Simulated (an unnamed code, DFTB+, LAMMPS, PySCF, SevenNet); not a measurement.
**How well does each level of theory give the cohesive energy of cubic BN?**

Reference value: 6.76 eV/atom (measured, static lattice: zero-point vibration energy added; as tabulated in Mejia-Rodriguez and Trickey (2018), arXiv:1807.09216).

```tsv
level (code)	value (eV/atom)	cell (Å³/atom)
Tersoff BNC.tersoff (LAMMPS)	7.78	5.33
DFTB cp2k-nonscc (DFTB+)	7.79	6.34
SevenNet-l3i5	6.78	5.92
LDA (unnamed code)	(withheld)	5.74
PBE (PySCF)	6.95 ± 0.04	5.96
rVV10 (unnamed code)	6.95	6.02
HSE06 (unnamed code)	(withheld)	5.81
Hartree–Fock (PySCF)	4.77 ± 0.08	5.81
CCSD(T) (PySCF)	(withheld)	5.84
```

Q: Complete the blanks.

A: 
- LDA (unnamed code), value (eV/atom): 8.05
- HSE06 (unnamed code), value (eV/atom): 6.85
- CCSD(T) (PySCF), value (eV/atom): 6.88 ± 0.2

Errors against the reference: Tersoff BNC.tersoff +1.02 eV/atom, DFTB cp2k-nonscc +1.03 eV/atom, SevenNet-l3i5 +0.02 eV/atom, LDA +1.29 eV/atom, PBE +0.19 eV/atom, rVV10 +0.19 eV/atom, HSE06 +0.09 eV/atom, Hartree–Fock -1.99 eV/atom, CCSD(T) +0.12 eV/atom.

Leaving aside Tersoff BNC.tersoff (doubt noted below), DFTB cp2k-nonscc (doubt noted below), SevenNet-l3i5 (doubt noted below): Once the reference is moved by up to 0.04 eV/atom (a margin picked here for doubts on the reference and the settings) and values within 0.03 eV/atom count as equal, the nearest can be HSE06 (+0.09 eV/atom) or CCSD(T) (+0.12 eV/atom). Farthest off among them: Hartree–Fock (-1.99 eV/atom). Within 0.5 eV/atom: PBE, rVV10, HSE06, CCSD(T).

Free atoms are spin-polarised, in the lowest state found; at levels without +SOC their spin–orbit coupling is left out.  A ± on a computed value is a rough bar: the spread of its extrapolation, a floor set from checks against published values, or a statistical error. Tersoff BNC.tersoff: the potential was made for graphene-like sheets and tubes of boron nitride and carbon, so cubic BN, with four neighbours per atom, lies outside its domain. DFTB cp2k-nonscc: the free atoms are run in the same model without spin. DFTB cp2k-nonscc: this tight-binding set is not self-consistent in the charges. SevenNet-l3i5: free atoms can lie outside what these potentials were trained on. Each level is taken at its own relaxed cell. Cutoffs and k meshes differ between the levels. The unnamed code's density-functional and Hartree–Fock values are scalar-relativistic unless marked +SOC, with PAW data made under PBE.

Empirical potentials (Tersoff BNC.tersoff) are fitted to chosen data: where that held the value shown, agreement is built in, and what lay outside the fit can be far off. Machine-learned potentials (SevenNet-l3i5) are trained on DFT data: a solid inside that data is no test of them.

Differences are worked out from the printed values.
